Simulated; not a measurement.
Band gap of Al2Se3 (Cc, No. 9) at several levels of theory

The reference, 3.1 eV (measured, temperature not stated, not corrected to a static lattice, compiled measured gap; kind and temperature not stated; as tabulated in Kothakonda et al. (2022), arXiv:2208.02841), is for orientation. Spin–orbit coupling hardly matters for this gap: it lowers it by about 0.01 eV.

```json
[
 {"level (code)": "LDA", "value (eV)": "1.85", "cell (Å³/atom)": "23.67"},
 {"level (code)": "PBEsol", "value (eV)": "1.83", "cell (Å³/atom)": "24.54"},
 {"level (code)": "HSE06", "value (eV)": "2.91", "cell (Å³/atom)": "24.53"},
 {"level (code)": "PBE0", "value (eV)": "3.57", "cell (Å³/atom)": "24.53"},
 {"level (code)": "G0W0@PBEsol", "value (eV)": "2.76 ± 0.06 (direct)", "cell (Å³/atom)": "24.63"},
 {"level (code)": "G0W0@PBEsol+SOC", "value (eV)": "2.75 ± 0.06", "cell (Å³/atom)": "24.63"}
]
```

Computed values are for a static lattice. Spin–orbit coupling is included only where a level's name says +SOC; with heavier elements it mostly lowers gaps and can invert bands.  A ± on a computed value is a rough bar: the spread of its extrapolation, a floor set from checks against published values, or a statistical error. LDA, PBEsol, HSE06, PBE0: the gap is read on the k mesh or supercell of the run alone and can be too large. Values are at the level's own relaxed cell; HSE06 at the PBEsol cell; PBE0 at the PBEsol cell; G0W0@PBEsol at the measured cell; G0W0@PBEsol+SOC at the measured cell. Both G0W0 rows keep the published atomic positions unrelaxed. There PBEsol itself gives only 1.45 eV, against 1.83 eV in its relaxed structure, so these rows can't be compared directly with the others. K meshes differ between the levels. The program's density-functional and Hartree–Fock values are scalar-relativistic unless marked +SOC, with PAW data made under PBE.

The program is an electronic-structure code.
